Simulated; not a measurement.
In LDA (plane waves, PAW), SiC in the wurtzite structure (P6_3mc) relaxes to a = 3.056 Å, c = 5.016 Å. Si has 4 nearest neighbours from 1.87 Å (tetrahedral); C has 4 nearest neighbours from 1.87 Å (tetrahedral). Its formation energy from the elements is -0.28 eV/atom, with no fitted shifts.

The Kohn–Sham gap is 2.13 eV (indirect). The valence maximum lies at Γ and the conduction minimum at K (2 equivalent valleys). The electron mass is 0.26, 0.43, 0.43 mₑ (principal values).

An equation-of-state fit gives a bulk modulus of 231 GPa. The relaxed-ion elastic constants in GPa are C11 = 522, C12 = 115, C13 = 59.9, C33 = 564, C44 = 155. The elastic constants imply a Debye temperature near 1150 K. Perturbation theory gives ε∞ = 6.89 (xx = yy), 7.24 (zz). Letting the ions move raises it to ε0 = 10.2 (xx = yy), 11.3 (zz). Born charges are Si +2.76, C -2.76 e. The phonon dispersion is stable (no imaginary branch). Without the LO–TO term the highest mode at Γ lies at 841 cm⁻¹.

Measured, for comparison: gap (eV) 3.33 [temperature not stated; as given in Daiki Deguchi, Kazunori Sato, Hiori Kino et al., Japanese Journal of Applied Physics (2016), arXiv:1512.06930] against 2.13; a (Å) 3.076 [room temperature; as given in Beate Paulus, Fa-Jian Shi, Hermann Stoll, Journal of Physics Condensed Matter (1997), arXiv:cond-mat/9701136] against 3.056; c (Å) 5.048 [room temperature; as given in Beate Paulus, Fa-Jian Shi, Hermann Stoll, Journal of Physics Condensed Matter (1997), arXiv:cond-mat/9701136] against 5.016. The calculation is for a static lattice.

Symmetry was held in the LDA relaxation. The references are the lowest solids computed at this level, not always the standard phases.

Potentials: the earlier of the program's two PAW sets. The files were generated under PBE; for other functionals the program regenerates the frozen cores, and for LDA and PBEsol the local potential too.
